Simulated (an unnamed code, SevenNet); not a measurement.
For 1T (CdI2-type) TiSe2 (undistorted form, which takes a superstructure on cooling), the machine-learned potential SevenNet-l3i5 (trained on PBE and PBE+U data) gives:

| Property | Value |
|---|---|
| lattice constant a | 3.547 Å |
| lattice parameter c | 6.555 Å |

Problem. What does HSE06-D3(BJ) (PAW; the unnamed code) give for the same quantities?

Solution. 
- lattice constant a: 3.474 Å (decreases by 2.1 %)
- lattice parameter c: 5.792 Å (drops by 12 %)

For comparison: lattice constant a 3.536 Å (measured, temperature not stated, not corrected to a static lattice; as tabulated in Björkman (2014), arXiv:1406.2436); lattice parameter c 5.996 Å (measured, temperature not stated, zero-point anharmonic expansion removed (computed with revB86b-DF2); no thermal correction; as tabulated in Björkman (2014), arXiv:1406.2436).

Changes are worked out from the printed values.

Unless a cell is named, each level is at its own relaxed cell (SevenNet-l3i5 23.80, HSE06-D3(BJ) 20.18 Å³/atom).

Caveats: exact exchange on metals is sensitive to the k mesh and can open a false gap (HSE06-D3(BJ)); the training data hold no dispersion correction, so the layers are bound too weakly and c comes out too long (SevenNet-l3i5); the run warned that the count of filled bands differs between k points (HSE06-D3(BJ)). The unnamed code's density-functional and Hartree–Fock values are scalar-relativistic unless marked +SOC, with PAW data made under PBE.
